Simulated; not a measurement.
For 1T (CdI2-type) ZrSe2, PBE (PAW) gives:

| Quantity | Value |
|---|---|
| equilibrium lattice constant a | 3.798 Å |
| c axis length | 6.875 Å |

Question: What does PBE0-D4 (plane waves, PAW) give for the same quantities?

Answer: 
- lattice constant a: 3.754 Å (drops by 1.2 %)
- lattice parameter c: 6.123 Å (decreases by 11 %)

For comparison: lattice constant a 3.77 Å (measured, temperature not stated, no zero-point or thermal correction; as tabulated in Björkman (2014), arXiv:1406.2436); lattice parameter c 6.122 Å (measured, temperature not stated, zero-point anharmonic expansion removed (computed with revB86b-DF2); no thermal correction; as tabulated in Björkman (2014), arXiv:1406.2436).

Changes are worked out from the printed values.

Unless a cell is named, each level is at its own relaxed cell (PBE 28.63, PBE0-D4 24.90 Å³/atom).

Caveats: for a layered or molecular solid the relaxed cell lies over 5 % above the published volume, where the minimum can be shallow (PBE); the cell comes from a level without a dispersion term, which matters for the spacing of layers, chains or molecules (PBE). The program's density-functional and Hartree–Fock values are scalar-relativistic unless marked +SOC, with PAW data made under PBE.

The program is a quantum-chemistry and plane-wave code.
